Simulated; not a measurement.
# SiNH₄ (quartet): from Hartree-Fock to the top rungs, cc-pVDZ

How much of the correlation energy of SiNH₄ (quartet) does each wave-function method recover here?

Program: an electronic-structure code, Gaussian basis. Level of theory: cc-pVDZ, core rule «outside noble gas», up to 6 orbitals frozen. These are calculated values, not measurements.

Plan: UHF; CCSD(T) on ROHF; CCSD(T) on UHF; BCCD(T) on ROHF; CISD; CCSDT(Q) on ROHF; CCSDT(Q) on UHF; CASSCF and NEVPT2, 11 electrons in 11 orbitals.

21 further runs of the same task are left out: 1 for a known fault of the program, 11 that didn't finish, 9 set aside as unsound or not needed.

## 1. The system

The geometry is a PBE0/def2-TZVP stationary point (not a proven minimum) of the parent state, kept for this charge and spin.

6 atoms, charge 0, spin multiplicity 4.

Atoms are counted from 1 here; the program's logs count them from 0.

Bond lengths: Si1–N2 1.725 Å, Si1–H3 1.493 Å, Si1–H4 1.493 Å, N2–H5 1.008 Å, N2–H6 1.008 Å. Angles: N2–Si1–H3 107.3°, N2–Si1–H4 107.3°, H3–Si1–H4 110.5°, Si1–N2–H5 119.9°, Si1–N2–H6 119.9°, H5–N2–H6 110.9°.

Coordinates:

```xyz
6
charge 0, multiplicity 4
Si   -0.0906    0.0000    0.5953
N     0.1128    0.0000   -1.1178
H     0.5792   -1.2268    1.1210
H     0.5792    1.2268    1.1210
H    -0.0998   -0.8301   -1.6484
H    -0.0998    0.8301   -1.6484
```

In the tables R marks a restricted open-shell determinant and U an unrestricted one; 'valence' is the active space of 11 electrons in 11 orbitals; energies count from the table's Hartree-Fock row.

## 2. UHF

Input file in.yaml:

```yaml
crystal:
  periodic: [false, false, false]
  atoms:
    - {symbol: Si, position_ang: [-0.090650, 0.000000, 0.595316]}
    - {symbol: N, position_ang: [0.112778, 0.000000, -1.117785]}
    - {symbol: H, position_ang: [0.579153, -1.226824, 1.121000]}
    - {symbol: H, position_ang: [0.579153, 1.226824, 1.121000]}
    - {symbol: H, position_ang: [-0.099805, -0.830073, -1.648445]}
    - {symbol: H, position_ang: [-0.099805, 0.830073, -1.648445]}
basis:
  gaussian: {orbitals: cc-pVDZ}
magnetization: {spin_polarized: true, initial_magnetization: 3}
hamiltonian: {xc: hf}
output: {orbitals: {seedname: orbitals}}
```

Command:

```bash
$ dft run in.yaml --threads 1 --pin off --events-out ev --progress --plain --max-ram 2393MiB
```

Log:

```text
Functional definition: HF
  name "HF"
  cite "Fock, Z. Phys. 61, 126 (1930) doi:10.1007/BF01340294"
  parent pbe
  exchange = exact_x
  correlation = 0
493 factors; integrals over basis functions are off by at most 9.5e-4 eV
mean field evaluation 1: about -9399.2582 eV, gradient 1.1e1 eV
mean field evaluation 2: about -9399.2619 eV, gradient 1.1e1 eV
mean field evaluation 4: about -9400.4736 eV, gradient 9.1e-1 eV
mean field evaluation 8: about -9400.4950 eV, gradient 5.6e-3 eV
mean field evaluation 16: about -9400.3504 eV, gradient 1.2e0 eV
mean field evaluation 32: about -9400.4918 eV, gradient 2.3e-1 eV
mean field evaluation 64: about -9397.6343 eV, gradient 3.3e-2 eV
mean field -9400.49504108 eV, -345.4618208753 hartree, gradient 1.4e-5 eV, S^2 3.762268; 4 other end points of the search recorded, 0 dependent functions left out
reference -9400.49504108 eV, -345.4618208753 hartree; 14, 11 occupied and 38, 41 virtual orbitals, 493 factors
Total energy: -9400.49504108 eV, -345.4618208753 hartree
```

Wall time 1.1 s (1 thread of Arm Neoverse V1, shared host).

From the report: ⟨S²⟩ of the determinant 3.762 (pure quartet: 3.75).

## 3. CCSD(T) on ROHF

in.yaml, as its differences from that of step 2:

```diff
@@ -11,4 +11,3 @@
   gaussian: {orbitals: cc-pVDZ}
-magnetization: {spin_polarized: true, initial_magnetization: 3}
-hamiltonian: {xc: hf}
-output: {orbitals: {seedname: orbitals}}
+magnetization: {spin_polarized: false, initial_magnetization: 3}
+correlation: {method: ccsd_t, electrons: outside_noble_gas}
```

Launched as before.

Log, shortened:

```text
Functional definition: HF
  name "HF"
  cite "Fock, Z. Phys. 61, 126 (1930) doi:10.1007/BF01340294"
  parent pbe
[...]
493 factors; integrals over basis functions are off by at most 9.5e-4 eV
[...]
mean field -9400.32700196 eV, -345.4556455516 hartree, gradient 2.3e-6 eV, S^2 3.750000; 17 other end points of the search recorded, 0 dependent functions left out
[...]
determinant -9400.32700196 eV, -345.4556455516 hartree, with singles and doubles -9407.79061922 eV, -345.7299284269 hartree
determinant -9398.84258854 eV, -345.4010943645 hartree, with singles and doubles -9406.05454234 eV, -345.6661287783 hartree
determinant -9397.98082877 eV, -345.3694252772 hartree, with singles and doubles -9405.30310993 eV, -345.6385141466 hartree
determinant -9397.96817332 eV, -345.3689601977 hartree, with singles and doubles -9405.89625457 eV, -345.6603118101 hartree
[...]
determinant -9397.78144576 eV, -345.3620980866 hartree, with singles and doubles -9406.03786883 eV, -345.6655160380 hartree
determinant -9397.35671896 eV, -345.3464896647 hartree, with singles and doubles -9404.84262927 eV, -345.6215917944 hartree
determinant -9397.21560454 eV, -345.3413038052 hartree, with singles and doubles -9405.32751559 eV, -345.6394110379 hartree
6 core orbitals not correlated: weight in the atoms' cores, before any rotation towards them, 1.000 or more for the frozen orbitals, at most 0.000 for the correlated occupied ones
reference -9400.32700196 eV, -345.4556455516 hartree; 8, 5 occupied and 38, 41 virtual orbitals, 493 factors
second order -6.37870231 eV of doubles, -0.11186274 eV of singles
cycle   1  -7.46377250 eV  change   -1.6e-4 eV  update   5.5e-4
[...]
cycle   8  -7.46394042 eV  change    5.1e-6 eV  update   3.7e-6
perturbative correction -0.17610651 eV, -0.0064717948 hartree
Total energy: -9407.96704889 eV, -345.7364120978 hartree
```

It took 12 s on 1 thread of Arm Neoverse V1, shared host.

From the report: correlation -7.6400 eV; T1 0.016; largest double amplitude 0.03.

## 4. CCSD(T) on UHF

in.yaml, as its differences from that of step 3:

```diff
@@ -11,3 +11,3 @@
   gaussian: {orbitals: cc-pVDZ}
-magnetization: {spin_polarized: false, initial_magnetization: 3}
+magnetization: {spin_polarized: true, initial_magnetization: 3}
 correlation: {method: ccsd_t, electrons: outside_noble_gas}
```

Same command.

Log, shortened:

```text
Functional definition: HF
  name "HF"
  cite "Fock, Z. Phys. 61, 126 (1930) doi:10.1007/BF01340294"
  parent pbe
[...]
493 factors; integrals over basis functions are off by at most 9.5e-4 eV
[...]
mean field -9400.49504108 eV, -345.4618208753 hartree, gradient 2.9e-6 eV, S^2 3.762268; 9 other end points of the search recorded, 0 dependent functions left out
determinant -9400.49504108 eV, -345.4618208753 hartree, with singles and doubles -9407.79403887 eV, -345.7300540967 hartree
determinant -9399.00970428 eV, -345.4072357546 hartree, with singles and doubles -9406.05664640 eV, -345.6662061011 hartree
determinant -9398.16381817 eV, -345.3761500134 hartree, with singles and doubles -9405.30758273 eV, -345.6386785190 hartree
determinant -9398.09357751 eV, -345.3735687170 hartree, with singles and doubles -9405.93090846 eV, -345.6615853171 hartree
determinant -9398.07745484 eV, -345.3729762199 hartree, with singles and doubles -9405.36082491 eV, -345.6406351331 hartree
determinant -9398.07263717 eV, -345.3727991734 hartree, with singles and doubles -9405.98002521 eV, -345.6633903242 hartree
determinant -9398.03676879 eV, -345.3714810351 hartree, with singles and doubles -9405.99459588 eV, -345.6639257866 hartree
6 core orbitals not correlated: weight in the atoms' cores, before any rotation towards them, 1.000 or more for the frozen orbitals, at most 0.000 for the correlated occupied ones
reference -9400.49504108 eV, -345.4618208753 hartree; 8, 5 occupied and 38, 41 virtual orbitals, 493 factors
second order -6.31069375 eV of doubles, -0.00000000 eV of singles
cycle   1  -7.29911100 eV  change   -1.1e-4 eV  update   5.1e-4
[...]
cycle   7  -7.29924153 eV  change    8.0e-6 eV  update   4.2e-6
perturbative correction -0.17336065 eV, -0.0063708864 hartree
Total energy: -9407.96764327 eV, -345.7364339405 hartree
```

Run time: 7.5 s. Hardware: 1 thread of Arm Neoverse V1, shared host.

From the report: ⟨S²⟩ of the determinant 3.762 (pure quartet: 3.75); correlation -7.4726 eV; T1 0.012; largest double amplitude 0.03.

## 5. BCCD(T) on ROHF

in.yaml, as its differences from that of step 4:

```diff
@@ -11,3 +11,3 @@
   gaussian: {orbitals: cc-pVDZ}
-magnetization: {spin_polarized: true, initial_magnetization: 3}
-correlation: {method: ccsd_t, electrons: outside_noble_gas}
+magnetization: {spin_polarized: false, initial_magnetization: 3}
+correlation: {method: bccd_t, electrons: outside_noble_gas}
```

Launched as before.

Log, shortened:

```text
Functional definition: HF
  name "HF"
  cite "Fock, Z. Phys. 61, 126 (1930) doi:10.1007/BF01340294"
  parent pbe
[...]
493 factors; integrals over basis functions are off by at most 9.5e-4 eV
[...]
mean field -9400.32700196 eV, -345.4556455516 hartree, gradient 2.3e-6 eV, S^2 3.750000; 17 other end points of the search recorded, 0 dependent functions left out
[...]
determinant -9400.32700196 eV, -345.4556455516 hartree, with singles and doubles -9407.79061922 eV, -345.7299284269 hartree
determinant -9398.84258854 eV, -345.4010943645 hartree, with singles and doubles -9406.05454234 eV, -345.6661287783 hartree
determinant -9397.98082877 eV, -345.3694252772 hartree, with singles and doubles -9405.30310993 eV, -345.6385141466 hartree
determinant -9397.96817332 eV, -345.3689601977 hartree, with singles and doubles -9405.89625457 eV, -345.6603118101 hartree
[...]
determinant -9397.78144576 eV, -345.3620980866 hartree, with singles and doubles -9406.03786883 eV, -345.6655160380 hartree
determinant -9397.35671896 eV, -345.3464896647 hartree, with singles and doubles -9404.84262927 eV, -345.6215917944 hartree
determinant -9397.21560454 eV, -345.3413038052 hartree, with singles and doubles -9405.32751559 eV, -345.6394110379 hartree
6 core orbitals not correlated: weight in the atoms' cores, before any rotation towards them, 1.000 or more for the frozen orbitals, at most 0.000 for the correlated occupied ones
reference -9400.32700196 eV, -345.4556455516 hartree; 8, 5 occupied and 38, 41 virtual orbitals, 493 factors
second order -6.37870231 eV of doubles, -0.11186274 eV of singles
cycle   1  -7.46190358 eV  change    1.7e-3 eV  update   3.3e-3
[...]
cycle   9  -7.46113708 eV  change    3.4e-6 eV  update   1.1e-5
perturbative correction -0.17945894 eV, -0.0065949944 hartree
Total energy: -9407.96759798 eV, -345.7364322761 hartree
```

Run time: 13 s. Hardware: 1 thread of Arm Neoverse V1, shared host.

From the report: correlation -7.6406 eV; largest double amplitude 0.03.

## 6. CISD

in.yaml, as its differences from that of step 5:

```diff
@@ -12,2 +12,2 @@
 magnetization: {spin_polarized: false, initial_magnetization: 3}
-correlation: {method: bccd_t, electrons: outside_noble_gas}
+correlation: {active_space: {ras: {orbitals: [5, 3, 38], electrons: 13, max_holes: 2, max_particles: 2}, fixed_orbitals: true}}
```

Same command.

Log:

```text
Functional definition: HF
  name "HF"
  cite "Fock, Z. Phys. 61, 126 (1930) doi:10.1007/BF01340294"
  parent pbe
  exchange = exact_x
  correlation = 0
493 factors; integrals over basis functions are off by at most 9.5e-4 eV
mean field evaluation 1: about -9393.7827 eV, gradient 3.2e1 eV
mean field evaluation 2: about -9393.7869 eV, gradient 3.2e1 eV
mean field evaluation 4: about -9399.1432 eV, gradient 1.7e1 eV
mean field evaluation 8: about -9400.3259 eV, gradient 1.7e-1 eV
mean field evaluation 16: about -9393.7827 eV, gradient 3.2e1 eV
mean field evaluation 32: about -9397.2156 eV, gradient 3.9e-5 eV
mean field evaluation 64: about -9397.9637 eV, gradient 2.2e-1 eV
mean field evaluation 96: about -9397.8654 eV, gradient 7.5e-2 eV
mean field evaluation 128: about -9400.3244 eV, gradient 1.8e-1 eV
mean field -9400.32700196 eV, -345.4556455516 hartree, gradient 2.3e-6 eV, S^2 3.750000; 12 other end points of the search recorded, 0 dependent functions left out
reference -9400.32700196 eV, -345.4556455516 hartree; 14, 11 occupied and 38, 41 virtual orbitals, 493 factors
state -9407.22715847 eV, -345.7092216263 hartree
Total energy: -9407.22715847 eV, -345.7092216263 hartree
```

Wall time 15 s (1 thread of Arm Neoverse V1, shared host).

From the report: 238,312 determinants.

## 7. CCSDT(Q) on ROHF

in.yaml, as its differences from that of step 6:

```diff
@@ -12,2 +12,2 @@
 magnetization: {spin_polarized: false, initial_magnetization: 3}
-correlation: {active_space: {ras: {orbitals: [5, 3, 38], electrons: 13, max_holes: 2, max_particles: 2}, fixed_orbitals: true}}
+correlation: {method: ccsdt_q, electrons: outside_noble_gas}
```

The command is unchanged.

Log, shortened:

```text
Functional definition: HF
  name "HF"
  cite "Fock, Z. Phys. 61, 126 (1930) doi:10.1007/BF01340294"
  parent pbe
[...]
1014 factors; integrals over basis functions are off by at most 1.8e-7 eV
[...]
mean field -9400.32709805 eV, -345.4556490830 hartree, gradient 2.7e-6 eV, S^2 3.750000; 17 other end points of the search recorded, 0 dependent functions left out
[...]
determinant -9400.32709805 eV, -345.4556490830 hartree, with singles and doubles -9407.79068897 eV, -345.7299309901 hartree
determinant -9398.84271127 eV, -345.4010988749 hartree, with singles and doubles -9406.05464154 eV, -345.6661324237 hartree
determinant -9397.98107569 eV, -345.3694343512 hartree, with singles and doubles -9405.30332043 eV, -345.6385218822 hartree
determinant -9397.96828925 eV, -345.3689644583 hartree, with singles and doubles -9405.89634469 eV, -345.6603151219 hartree
[...]
determinant -9397.78155441 eV, -345.3621020795 hartree, with singles and doubles -9406.03797107 eV, -345.6655197952 hartree
determinant -9397.35688124 eV, -345.3464956281 hartree, with singles and doubles -9404.84275322 eV, -345.6215963496 hartree
determinant -9397.21573359 eV, -345.3413085479 hartree, with singles and doubles -9405.32761645 eV, -345.6394147446 hartree
6 core orbitals not correlated: weight in the atoms' cores, before any rotation towards them, 1.000 or more for the frozen orbitals, at most 0.000 for the correlated occupied ones
reference -9400.32709805 eV, -345.4556490830 hartree; 8, 5 occupied and 38, 41 virtual orbitals, 1014 factors
second order -6.37872033 eV of doubles, -0.11186235 eV of singles
cycle   1  -7.19052170 eV  change   -7.0e-1 eV  update   6.9e-2
[...]
cycle  20  -7.66635315 eV  change    7.1e-7 eV  update   9.5e-7
perturbative correction -0.01020219 eV, -0.0003749236 hartree
Total energy: -9408.00365340 eV, -345.7377572885 hartree
```

Wall time 86 s (1 thread of Arm Neoverse V1, shared host); peak memory 0.86 GiB.

From the report: correlation -7.6766 eV; T1 0.016; largest double amplitude 0.03.

## 8. CCSDT(Q) on UHF

in.yaml, as its differences from that of step 7:

```diff
@@ -11,3 +11,3 @@
   gaussian: {orbitals: cc-pVDZ}
-magnetization: {spin_polarized: false, initial_magnetization: 3}
+magnetization: {spin_polarized: true, initial_magnetization: 3}
 correlation: {method: ccsdt_q, electrons: outside_noble_gas}
```

Same command.

Log, shortened:

```text
Functional definition: HF
  name "HF"
  cite "Fock, Z. Phys. 61, 126 (1930) doi:10.1007/BF01340294"
  parent pbe
[...]
1014 factors; integrals over basis functions are off by at most 1.8e-7 eV
[...]
mean field -9400.49513642 eV, -345.4618243790 hartree, gradient 2.3e-6 eV, S^2 3.762268; 9 other end points of the search recorded, 0 dependent functions left out
determinant -9400.49513642 eV, -345.4618243790 hartree, with singles and doubles -9407.79410791 eV, -345.7300566338 hartree
determinant -9399.00982576 eV, -345.4072402192 hartree, with singles and doubles -9406.05674539 eV, -345.6662097390 hartree
determinant -9398.16406310 eV, -345.3761590145 hartree, with singles and doubles -9405.30779116 eV, -345.6386861786 hartree
determinant -9398.09369234 eV, -345.3735729370 hartree, with singles and doubles -9405.93100065 eV, -345.6615887049 hartree
determinant -9398.07762475 eV, -345.3729824637 hartree, with singles and doubles -9405.36095633 eV, -345.6406399625 hartree
determinant -9398.07275210 eV, -345.3728033970 hartree, with singles and doubles -9405.98011555 eV, -345.6633936440 hartree
determinant -9398.03687844 eV, -345.3714850646 hartree, with singles and doubles -9405.99469387 eV, -345.6639293875 hartree
6 core orbitals not correlated: weight in the atoms' cores, before any rotation towards them, 1.000 or more for the frozen orbitals, at most 0.000 for the correlated occupied ones
reference -9400.49513642 eV, -345.4618243790 hartree; 8, 5 occupied and 38, 41 virtual orbitals, 1014 factors
second order -6.31071189 eV of doubles, -0.00000000 eV of singles
cycle   1  -7.01866625 eV  change   -7.1e-1 eV  update   6.9e-2
[...]
cycle  20  -7.49921733 eV  change    2.2e-7 eV  update   4.4e-7
perturbative correction -0.01020150 eV, -0.0003748984 hartree
Total energy: -9408.00455526 eV, -345.7377904312 hartree
```

Wall time 69 s (1 thread of Arm Neoverse V1, shared host); peak memory 0.68 GiB.

From the report: ⟨S²⟩ of the determinant 3.762 (pure quartet: 3.75); correlation -7.5094 eV; T1 0.012; largest double amplitude 0.03.

## 9. CASSCF and NEVPT2, 11 electrons in 11 orbitals

in.yaml, as its differences from that of step 8:

```diff
@@ -11,3 +11,3 @@
   gaussian: {orbitals: cc-pVDZ}
-magnetization: {spin_polarized: true, initial_magnetization: 3}
-correlation: {method: ccsdt_q, electrons: outside_noble_gas}
+magnetization: {spin_polarized: false, initial_magnetization: 3}
+correlation: {method: sc_nevpt2, electrons: outside_noble_gas, active_space: {window: {electrons: 11, orbitals: 11}, shells: [{species: H, l: s, shell: 1}, {species: "N", l: p, shell: 2}, {species: Si, l: s, shell: 3}, {species: Si, l: p, shell: 3}]}}
```

Same command.

Log, shortened:

```text
Functional definition: HF
  name "HF"
  cite "Fock, Z. Phys. 61, 126 (1930) doi:10.1007/BF01340294"
  parent pbe
[...]
1014 factors; integrals over basis functions are off by at most 1.8e-7 eV
[...]
mean field -9400.32709805 eV, -345.4556490830 hartree, gradient 2.7e-6 eV, S^2 3.750000; 12 other end points of the search recorded, 0 dependent functions left out
reference -9400.32709805 eV, -345.4556490830 hartree; 14, 11 occupied and 38, 41 virtual orbitals, 1014 factors
state -9402.24427323 eV, -345.5261039710 hartree
state -9402.24427323 eV, -345.5261039710 hartree; corrected -9406.68673317 eV, -345.6893613626 hartree
Total energy: -9406.68673317 eV, -345.6893613626 hartree
Checks for a lower state left out: starts, orbital_swaps
```

Wall time 14 s (1 thread of Arm Neoverse V1, shared host).

From the report: 54,468 determinants; active occupations 1.98, 1.98, 1.98, 1.97, 1.00, 1.00, 1.00, 0.02, 0.02, 0.02, 0.02.

## 10. Natural occupations

Natural occupations of the CASSCF valence state about the gap (report; correlated orbitals 2 to 11): 1.981, 1.980, 1.973, 1.001, 1.000, 1.000, 0.024, 0.020, 0.019, 0.017. The count of effectively unpaired electrons, Σ n²(2 − n)², is 3.01; a single determinant of this spin has 3.

## 11. Misses and costs

The yardstick is UCCSDT(Q), where the cluster series has nearly closed. Rows without a time come out of other runs: HF, MP2 and CCSD of CCSD(T), CCSDT of CCSDT(Q), CASSCF and MRCISD of the multireference runs.

Differences are taken before rounding.

| method | energy from the lowest RHF (kcal/mol) | from UCCSDT(Q) (kcal/mol) | time |
| --- | --- | --- | --- |
| RHF | 0.00 | +177.05 |  |
| UHF | -3.88 | +173.17 |  |
| RMP2 | -149.68 | +27.37 |  |
| UMP2 | -149.40 | +27.65 |  |
| CISD | -159.12 | +17.93 | 15 s |
| RCCSD | -172.12 | +4.93 |  |
| UCCSD | -172.20 | +4.85 |  |
| RCCSD(T) | -176.18 | +0.86 | 12 s |
| UCCSD(T) | -176.20 | +0.85 | 7.5 s |
| BCCD(T) | -176.20 | +0.85 | 13 s |
| RCCSDT | -176.79 | +0.26 |  |
| UCCSDT | -176.81 | +0.24 |  |
| RCCSDT(Q) | -177.03 | +0.02 | 86 s |
| UCCSDT(Q) | -177.05 | 0 | 69 s |
| CASSCF valence | -44.21 | +132.84 |  |
| NEVPT2 valence | -146.66 | +30.39 | 14 s |

Among the levels timed on like hardware and quicker than the yardstick, those that no quicker one beats, quickest first: UCCSD(T) (7.5 s, +0.85 kcal/mol).

## 12. Results

| quantity | value |
| --- | --- |
| UCCSDT(Q) below the RHF energy | -7.6776 eV |
| RMP2 from UCCSDT(Q) | +27.37 kcal/mol |
| UMP2 from UCCSDT(Q) | +27.65 kcal/mol |
| RCCSD from UCCSDT(Q) | +4.93 kcal/mol |
| RCCSD(T) from UCCSDT(Q) | +0.86 kcal/mol |
| UCCSD(T) from UCCSDT(Q) | +0.85 kcal/mol |
| RCCSDT(Q) from UCCSDT(Q) | +0.02 kcal/mol |
| NEVPT2 valence from UCCSDT(Q) | +30.39 kcal/mol |
| levels within 1 kcal/mol (43 meV) | RCCSD(T), UCCSD(T), BCCD(T), RCCSDT, UCCSDT, RCCSDT(Q) |
| T1 diagnostic | 0.016 |
| effectively unpaired electrons | 3.01 |

**Reading.** RCCSD(T) misses by +0.86 kcal/mol, 0.5 % of the correlation energy. One determinant dominates. These misses are within one basis, not against nature; the frozen cores of restricted and unrestricted runs differ, which can shift their rows.

UCCSD(T) reaches 0.85 kcal/mol from the reference in 7.5 s, where UCCSDT(Q) took 69 s.
